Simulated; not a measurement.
Relaxed-ion elastic tensor of Ge (diamond, Fd-3m) in GPa (Voigt order), the unnamed program at the PBEsol level (PAW); density 5.28 g/cm³, 22.85 Å³ per atom.

```
      1     2     3     4     5     6
-  ----  ----  ----  ----  ----  ----
1   114  43.8  43.8   0.0   0.0   0.0
2  43.8   114  43.8   0.0   0.0   0.0
3  43.8  43.8   114   0.0   0.0   0.0
4   0.0   0.0   0.0  58.0   0.0   0.0
5   0.0   0.0   0.0   0.0  58.0   0.0
6   0.0   0.0   0.0   0.0   0.0  58.0
```

Question: Is the crystal mechanically stable?

Answer: Yes: the smallest eigenvalue of C is 58.0 GPa.

Question: Work out the Voigt, Reuss and Hill averages.

Answer: K_V = 67.2, K_R = 67.2, K_H = 67.2; G_V = 48.8, G_R = 46.0, G_H = 47.4 GPa.

Question: Give Young's modulus, Poisson's ratio, Pugh's ratio and the universal anisotropy index.

Answer: E = 9KG/(3K + G) = 115 GPa; ν = 0.21; K/G = 1.42 (brittle by the Pugh limit of 1.75); A_U = 5G_V/G_R + K_V/K_R − 6 = 0.31.

Question: Estimate the sound speeds and the Debye temperature.

Answer: v_l = √((K + 4G/3)/ρ) = 4970 m/s, v_t = √(G/ρ) = 3000 m/s, mean 3310 m/s; Θ = (h/k)(3n/4πV)^(1/3) v_m = 348 K.

Question: Give the Zener ratio and Young's modulus along [100], [110] and [111].

Answer: A = 2C44/(C11 − C12) = 1.65; 1/E = S11 − 2(S11 − S12 − S44/2)Γ with Γ = 0, 1/4, 1/3 gives 89.8, 120, 135 GPa.

Question: Solve the Christoffel equation for the three sound speeds along [100], [110], [111].

Answer: Eigenvalues of C_ijkl n_j n_l equal ρv². In km/s, slowest first: [100] 3.31, 3.31, 4.65; [110] 2.58, 3.31, 5.09; [111] 2.85, 2.85, 5.23.

The PBEsol relaxation kept the symmetry of its start. The measured gap is 0.79 eV (static lattice; measured zero-point renormalisation of 52 meV added back; as given in Anna Miglio, Véronique Brousseau-Couture, Emile Godbout et al., npj Computational Materials (2020), arXiv:2011.12765), which this level misses. As this level gives no gap, shear constants depend on the k-mesh and smearing (Fermi–Dirac, 0.1 eV here).

Potentials: the earlier of the program's two PAW sets. The files were generated under PBE; for other functionals the program regenerates the frozen cores, and for LDA and PBEsol the local potential too.
